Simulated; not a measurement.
bcc Rb, relaxed (plane waves) with several semilocal functionals. Each gives its own volume and its own bulk modulus:

| level | V0 (Å³/atom) | bulk modulus B0 (GPa) | ln V0 | ln B0 |
|---|---|---|---|---|
| LDA | 77.704 | 3.584 | 4.3529 | 1.2765 |
| PBEsol | 86.366 | 2.947 | 4.4586 | 1.0808 |
| PBE | 91.128 | 2.785 | 4.5123 | 1.0242 |
| r²SCAN | 94.905 | 2.638 | 4.5529 | 0.9700 |

Fit a straight line to ln B0 against ln V0. What does it predict for r²SCAN+rVV10, whose volume is 91.779 Å³/atom?

With x = ln V0 and y = ln B0: means 4.46917 and 1.08787; Σ(Δx Δy) = -0.03447, Σ(Δx²) = 0.02250, so the slope is -1.53. At x = 4.5194 the line gives y = 1.08787 + (-1.53) × (4.5194 − 4.46917) = 1.0110, or 2.748 GPa. The run with r²SCAN+rVV10 gives 2.787 GPa, +1.4 % from the line. The rows used scatter about it by up to 2.3 %, while the largest value lies 36 % above the smallest. For comparison, PBE's own equation of state has B′ = 3.8, the slope −d ln B/d ln V at a fixed functional; the two needn't agree, since functionals also differ at one volume.

Measured: 2.92 GPa (measured, corrected for temperature and zero-point phonon effects, our sources range from 2.92 to 3.60; as tabulated in Levämäki et al. (2014), arXiv:1402.3671).

The program's density-functional and Hartree–Fock values are scalar-relativistic unless marked +SOC, with PAW data made under PBE.

The program is a code for electronic structure.
